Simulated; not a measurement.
# BHS₂+ (doublet): one geometry, many settings

What do other methods and options give for BHS₂+ (doublet) at this geometry, and how long do they take?

Computed with an electronic-structure code, Gaussian basis. Level: the settings change from run to run.

12 further runs of the same task are left out: 4 that didn't finish, 8 set aside as unsound or not needed. Runs told in other sessions of the task aren't counted.

### 1 The geometry

The geometry is a PBE0/def2-TZVP stationary point (not a proven minimum) of the parent state, kept for this charge and spin.

4 atoms, charge 1, spin multiplicity 2.

Atoms are counted from 1 here; the program's logs count them from 0.

Bond lengths: S1–B2 1.609 Å, B2–S3 1.758 Å, S3–H4 1.346 Å. Angles: S1–B2–S3 177.7°, B2–S3–H4 93.6°.

### 2 MP2 on UHF/STO-3G

The input, in.yaml:

```yaml
crystal:
  periodic: [false, false, false]
  atoms:
    - {symbol: S, position_ang: [0.000008, -0.290101, 2.120961]}
    - {symbol: B, position_ang: [-0.000023, -0.297523, 0.511912]}
    - {symbol: S, position_ang: [0.000008, -0.375495, -1.243912]}
    - {symbol: H, position_ang: [0.000007, 0.963119, -1.388961]}
basis:
  gaussian: {orbitals: STO-3G}
total_charge: 1
magnetization: {spin_polarized: true, initial_magnetization: 1}
correlation: {method: mp2, electrons: outside_noble_gas}
output: {forces: true}
```

The run is started by

```console
> dft run in.yaml --threads 1 --pin off --events-out ev --progress --plain --max-ram 2393MiB
```

Standard output:

```text
Functional definition: HF
  name "HF"
  cite "Fock, Z. Phys. 61, 126 (1930) doi:10.1007/BF01340294"
  parent pbe
  exchange = exact_x
  correlation = 0
269 factors; integrals over basis functions are off by at most 3.5e-5 eV
mean field evaluation 1: about -22068.8215 eV, gradient 1.6e1 eV
mean field evaluation 2: about -22068.8414 eV, gradient 1.6e1 eV
mean field evaluation 4: about -22071.4300 eV, gradient 2.6e0 eV
mean field evaluation 8: about -22071.7147 eV, gradient 2.7e-1 eV
mean field evaluation 16: about -22070.1555 eV, gradient 6.7e0 eV
mean field evaluation 32: about -22070.9850 eV, gradient 7.4e-1 eV
mean field -22071.72202931 eV, -811.1208238266 hartree, gradient 2.3e-6 eV, S^2 0.993250; 5 other end points of the search recorded, 0 dependent functions left out
11 core orbitals not correlated: weight in the atoms' cores, before any rotation towards them, 1.000 or more for the frozen orbitals, at most 0.000 for the correlated occupied ones
reference -22071.72202931 eV, -811.1208238266 hartree; 8, 7 occupied and 5, 6 virtual orbitals, 269 factors
second order -2.86493514 eV of doubles, -0.00000000 eV of singles
the calculation of the forces begins
Total energy: -22074.58696445 eV, -811.2261082512 hartree
Atom 0 at     0.000008    -0.290101     2.120961 Å, force    -0.000031    -0.007439     1.052333 eV/Å
Atom 1 at    -0.000023    -0.297523     0.511912 Å, force     0.000106    -0.095749    -2.568931 eV/Å
Atom 2 at     0.000008    -0.375495    -1.243912 Å, force    -0.000072    -0.709426     1.666444 eV/Å
Atom 3 at     0.000007     0.963119    -1.388961 Å, force    -0.000002     0.812613    -0.149845 eV/Å
Dipole moment:    -0.000010     0.235988    -0.128317 e Å
```

Wall time 0.42 s (1 thread of AMD EPYC 7B13, shared host).

From the report: ⟨S²⟩ of the determinant 0.993 (pure doublet: 0.75).

### 3 HF (ROHF)/cc-pVDZ

in.yaml, as its differences from that of step 2:

```diff
@@ -8,6 +8,6 @@
 basis:
-  gaussian: {orbitals: STO-3G}
+  gaussian: {orbitals: cc-pVDZ}
 total_charge: 1
-magnetization: {spin_polarized: true, initial_magnetization: 1}
-correlation: {method: mp2, electrons: outside_noble_gas}
-output: {forces: true}
+magnetization: {spin_polarized: false, initial_magnetization: 1}
+hamiltonian: {xc: hf}
+output: {orbitals: {seedname: orbitals}}
```

Same command.

Standard output:

```text
Functional definition: HF
  name "HF"
  cite "Fock, Z. Phys. 61, 126 (1930) doi:10.1007/BF01340294"
  parent pbe
  exchange = exact_x
  correlation = 0
563 factors; integrals over basis functions are off by at most 1.2e-3 eV
mean field evaluation 1: about -22312.7587 eV, gradient 1.5e1 eV
mean field evaluation 2: about -22312.8349 eV, gradient 1.5e1 eV
mean field evaluation 4: about -22314.1995 eV, gradient 2.7e0 eV
mean field evaluation 8: about -22314.5621 eV, gradient 4.8e-1 eV
mean field evaluation 16: about -22314.5652 eV, gradient 1.5e-5 eV
mean field evaluation 32: about -22314.5238 eV, gradient 3.2e-1 eV
mean field evaluation 64: about -22311.0986 eV, gradient 1.5e1 eV
mean field evaluation 96: about -22312.0416 eV, gradient 4.8e0 eV
mean field -22314.56524280 eV, -820.0451473173 hartree, gradient 1.5e-5 eV, S^2 0.750000; 2 other end points of the search recorded, 0 dependent functions left out
reference -22314.56524280 eV, -820.0451473173 hartree; 19, 18 occupied and 36, 37 virtual orbitals, 563 factors
Total energy: -22314.56524280 eV, -820.0451473173 hartree
```

Run time: 1.2 s. Hardware: 1 thread of AMD EPYC 7B13, shared host.

### 4 CCSD/STO-3G

in.yaml, as its differences from that of step 3:

```diff
@@ -8,6 +8,6 @@
 basis:
-  gaussian: {orbitals: cc-pVDZ}
+  gaussian: {orbitals: STO-3G}
 total_charge: 1
 magnetization: {spin_polarized: false, initial_magnetization: 1}
-hamiltonian: {xc: hf}
-output: {orbitals: {seedname: orbitals}}
+hamiltonian: {xc: {name: PBE0}}
+correlation: {method: ccsd, electrons: valence}
```

Same command.

Standard output, cut to the lines that bear on the results:

```text
Functional definition: PBE0
  name "PBE0"
  cite "Adamo & Barone, J. Chem. Phys. 110, 6158 (1999) doi:10.1063/1.478522"
  cite "Perdew, Burke & Ernzerhof, Phys. Rev. Lett. 77, 3865 (1996) doi:10.1103/PhysRevLett.77.3865"
  parent pbe
[...]
269 factors; integrals over basis functions are off by at most 3.5e-5 eV
[...]
mean field -22101.02156397 eV, -812.1975618655 hartree, gradient 3.2e-6 eV, S^2 0.750000; 3 other end points of the search recorded, 0 dependent functions left out
[...]
11 core orbitals not correlated: weight in the atoms' cores, before any rotation towards them, 1.000 or more for the frozen orbitals, at most 0.000 for the correlated occupied ones
reference -22070.92794242 eV, -811.0916416715 hartree; 8, 7 occupied and 5, 6 virtual orbitals, 269 factors
second order -3.85465199 eV of doubles, -0.30935568 eV of singles
cycle   1  -4.03657740 eV  change   -4.4e-1 eV  update   9.0e-2
[...]
cycle  14  -4.51212052 eV  change   -6.5e-7 eV  update   4.8e-6
WARN: the results are in doubt because among natural orbitals full CI differs from the method by -0.120 eV
Total energy: -22075.44006294 eV, -811.2574590424 hartree
In doubt: among natural orbitals full CI differs from the method by -0.120 eV
```

It took 1.5 s on 1 thread of AMD EPYC 7B13, shared host.

From the report: correlation -4.5121 eV; T1 0.032; largest double amplitude 0.15. The orbitals are Kohn-Sham ones, so correlation energy and T1 don't compare with those on Hartree-Fock orbitals. Mind the lines of doubt at the end of the log.

### 5 MRCISD+Q(5,7)/STO-3G

in.yaml, as its differences from that of step 4:

```diff
@@ -11,3 +11,2 @@
 magnetization: {spin_polarized: false, initial_magnetization: 1}
-hamiltonian: {xc: {name: PBE0}}
-correlation: {method: ccsd, electrons: valence}
+correlation: {method: fic_mrcisd_q, electrons: outside_noble_gas, active_space: {window: {electrons: 5, orbitals: 7}}}
```

Launched as before.

Standard output, cut to the lines that bear on the results:

```text
Functional definition: HF
  name "HF"
  cite "Fock, Z. Phys. 61, 126 (1930) doi:10.1007/BF01340294"
  parent pbe
[...]
269 factors; integrals over basis functions are off by at most 3.5e-5 eV
[...]
mean field -22071.46729827 eV, -811.1114626335 hartree, gradient 8.8e-6 eV, S^2 0.750000; 8 other end points of the search recorded, 0 dependent functions left out
reference -22071.46729827 eV, -811.1114626335 hartree; 19, 18 occupied and 5, 6 virtual orbitals, 269 factors
state -22073.07721736 eV, -811.1706260688 hartree
contracted CI cycle   1: correlation 0.00000000 eV, 0.0000000000 hartree, residual 1.01e1 eV
contracted CI cycle   2: correlation -2.30683476 eV, -0.0847746138 hartree, residual 2.10e0 eV
contracted CI cycle   3: correlation -2.42157397 eV, -0.0889912021 hartree, residual 5.12e-1 eV
contracted CI cycle   4: correlation -2.42773007 eV, -0.0892174344 hartree, residual 1.35e-1 eV
contracted CI cycle   5: correlation -2.42819372 eV, -0.0892344732 hartree, residual 4.09e-2 eV
contracted CI cycle   6: correlation -2.42823423 eV, -0.0892359619 hartree, residual 1.26e-2 eV
contracted CI cycle   7: correlation -2.42823825 eV, -0.0892361098 hartree, residual 4.62e-3 eV
contracted CI cycle   8: correlation -2.42823881 eV, -0.0892361305 hartree, residual 1.54e-3 eV
state -22073.07721736 eV, -811.1706260688 hartree; corrected -22075.66606378 eV, -811.2657644199 hartree
Total energy: -22075.66606378 eV, -811.2657644199 hartree
```

Run time: 3.4 s. Hardware: 1 thread of AMD EPYC 7B13, shared host.

From the report: 735 determinants; active occupations 1.92, 1.90, 1.00, 0.10, 0.07, 0.00, 0.00.

### 6 CCSD/cc-pVDZ

The input, in.yaml:

```yaml
crystal:
  periodic: [false, false, false]
  atoms:
    - {symbol: S, position_ang: [0.000008, -0.290101, 2.120961]}
    - {symbol: B, position_ang: [-0.000023, -0.297523, 0.511912]}
    - {symbol: S, position_ang: [0.000008, -0.375495, -1.243912]}
    - {symbol: H, position_ang: [0.000007, 0.963119, -1.388961]}
basis:
  gaussian: {orbitals: cc-pVDZ}
total_charge: 1
magnetization: {spin_polarized: true, initial_magnetization: 1}
hamiltonian: {xc: {name: PBE0}}
correlation: {method: ccsd, electrons: outside_noble_gas, diis_vectors: 2}
scf: {lower_state_search: off}
output: {forces: true}
```

Launched as before.

Standard output, cut to the lines that bear on the results:

```text
Functional definition: PBE0
  name "PBE0"
  cite "Adamo & Barone, J. Chem. Phys. 110, 6158 (1999) doi:10.1063/1.478522"
  cite "Perdew, Burke & Ernzerhof, Phys. Rev. Lett. 77, 3865 (1996) doi:10.1103/PhysRevLett.77.3865"
  parent pbe
[...]
563 factors; integrals over basis functions are off by at most 1.2e-3 eV
[...]
mean field -22346.23913156 eV, -821.2091412598 hartree, gradient 7.6e-7 eV, S^2 0.773168; 0 other end points of the search recorded, 0 dependent functions left out
11 core orbitals not correlated: weight in the atoms' cores, before any rotation towards them, 1.000 or more for the frozen orbitals, at most 0.000 for the correlated occupied ones
reference -22314.14287772 eV, -820.0296256868 hartree; 8, 7 occupied and 36, 37 virtual orbitals, 563 factors
second order -8.97203674 eV of doubles, -0.28019584 eV of singles
cycle   1  -9.41081438 eV  change   -2.6e-1 eV  update   9.5e-2
[...]
cycle  23  -9.78335094 eV  change    1.5e-7 eV  update   2.0e-7
WARN: these amplitudes may be one of several solutions (largest doubles amplitude 0.09, level shift 0.28 eV)
[...]
Total energy: -22323.92622866 eV, -820.3891572025 hartree
Atom 0 at     0.000008    -0.290101     2.120961 Å, force     0.000028    -0.003055     2.968540 eV/Å
Atom 1 at    -0.000023    -0.297523     0.511912 Å, force     0.000008     0.002450    -3.463478 eV/Å
Atom 2 at     0.000008    -0.375495    -1.243912 Å, force    -0.000033    -0.517491     0.543171 eV/Å
Atom 3 at     0.000007     0.963119    -1.388961 Å, force    -0.000003     0.518095    -0.048233 eV/Å
Dipole moment:    -0.000006     0.229582    -0.222865 e Å
Checks for a lower state left out: starts, cluster_reference, orbital_swaps, neighbouring_geometries, increment
```

Wall time 8.5 s (1 thread of AMD EPYC 7B13, shared host).

From the report: ⟨S²⟩ of the determinant 0.773 (pure doublet: 0.75); correlation -9.7834 eV; T1 0.011; largest double amplitude 0.09. The orbitals are Kohn-Sham ones, so correlation energy and T1 don't compare with those on Hartree-Fock orbitals. The report flags that the cluster equations may have other roots.

### 7 BCCD(T) on ROHF/cc-pVDZ

in.yaml, as its differences from that of step 6:

```diff
@@ -10,6 +10,5 @@
 total_charge: 1
-magnetization: {spin_polarized: true, initial_magnetization: 1}
-hamiltonian: {xc: {name: PBE0}}
-correlation: {method: ccsd, electrons: outside_noble_gas, diis_vectors: 2}
-scf: {lower_state_search: off}
+magnetization: {spin_polarized: false, initial_magnetization: 1}
+correlation: {method: bccd_t, electrons: outside_noble_gas}
+accuracy: high
 output: {forces: true}
```

Launched as before.

Standard output, cut to the lines that bear on the results:

```text
Functional definition: HF
  name "HF"
  cite "Fock, Z. Phys. 61, 126 (1930) doi:10.1007/BF01340294"
  parent pbe
[...]
1156 factors; integrals over basis functions are off by at most 3.7e-9 eV
[...]
mean field -22314.56528476 eV, -820.0451488595 hartree, gradient 2.5e-8 eV, S^2 0.750000; 9 other end points of the search recorded, 0 dependent functions left out
[...]
determinant -22314.56528476 eV, -820.0451488595 hartree, with singles and doubles -22324.01810537 eV, -820.3925336095 hartree
determinant -22314.23349867 eV, -820.0329559456 hartree, with singles and doubles -22323.39590748 eV, -820.3696682586 hartree
determinant -22311.22690177 eV, -819.9224655472 hartree, with singles and doubles -22320.94148247 eV, -820.2794698031 hartree
11 core orbitals not correlated: weight in the atoms' cores, before any rotation towards them, 1.000 or more for the frozen orbitals, at most 0.000 for the correlated occupied ones
reference -22314.56528476 eV, -820.0451488595 hartree; 8, 7 occupied and 36, 37 virtual orbitals, 1156 factors
second order -8.28353764 eV of doubles, -0.07106340 eV of singles
cycle   1  -9.44474323 eV  change    8.1e-3 eV  update   3.7e-2
[...]
cycle  30  -9.45424692 eV  change  -2.2e-10 eV  update   1.3e-9
perturbative correction -0.44247720 eV, -0.0162607373 hartree
[...]
Total energy: -22324.46200889 eV, -820.4088467629 hartree
Atom 0 at     0.000008    -0.290101     2.120961 Å, force     0.000030    -0.008424     3.002787 eV/Å
Atom 1 at    -0.000023    -0.297523     0.511912 Å, force    -0.000002     0.021126    -3.216960 eV/Å
Atom 2 at     0.000008    -0.375495    -1.243912 Å, force    -0.000026    -0.592102     0.274595 eV/Å
Atom 3 at     0.000007     0.963119    -1.388961 Å, force    -0.000003     0.579400    -0.060421 eV/Å
Dipole moment:    -0.000005     0.227507    -0.262520 e Å
```

Run time: 30 s. Hardware: 1 thread of AMD EPYC 7B13, shared host; peak memory 0.47 GiB.

From the report: correlation -9.8967 eV; largest double amplitude 0.09.

### 8 All runs side by side

Where basis and cores are those of an earlier UCCSDT(Q)/cc-pVDZ run (-22324.5438 eV), and the records show the same count of frozen orbitals and kind of state, the miss against it is given; a blank cell means that this couldn't be shown. † marks a result that the program doubts.

```
                            level         correlated  functions  energy (eV)  from UCCSDT(Q) (meV)    time
                MP2 on UHF/STO-3G  outside noble gas         24  -22074.5870                        0.42 s
                HF (ROHF)/cc-pVDZ                            55  -22314.5652                9978.6   1.2 s
 CCSD/STO-3G (on PBE0 orbitals) †            valence         24  -22075.4401                         1.5 s
             MRCISD+Q(5,7)/STO-3G  outside noble gas         24  -22075.6661                         3.4 s
CCSD/cc-pVDZ (on PBE0 orbitals) †  outside noble gas         55  -22323.9262                 617.6   8.5 s
          BCCD(T) on ROHF/cc-pVDZ  outside noble gas         55  -22324.4620                  81.8    30 s
```

### 9 Outcome

```
quantity                          value
    runs                              6
quickest      MP2 on UHF/STO-3G, 0.42 s
 slowest  BCCD(T) on ROHF/cc-pVDZ, 30 s
```

What this shows: Total energies in different bases, with other cores or another treatment of relativity can't be set against each other. BCCD(T) on ROHF/cc-pVDZ took 71 times as long as MP2 on UHF/STO-3G; the jobs differ in more than the method. Among the correlated runs with a miss given, it spans +82 to +618 meV. Hartree-Fock, CASSCF and CASCI lack dynamic correlation by design. Cores frozen from Kohn-Sham orbitals shift the total energy.
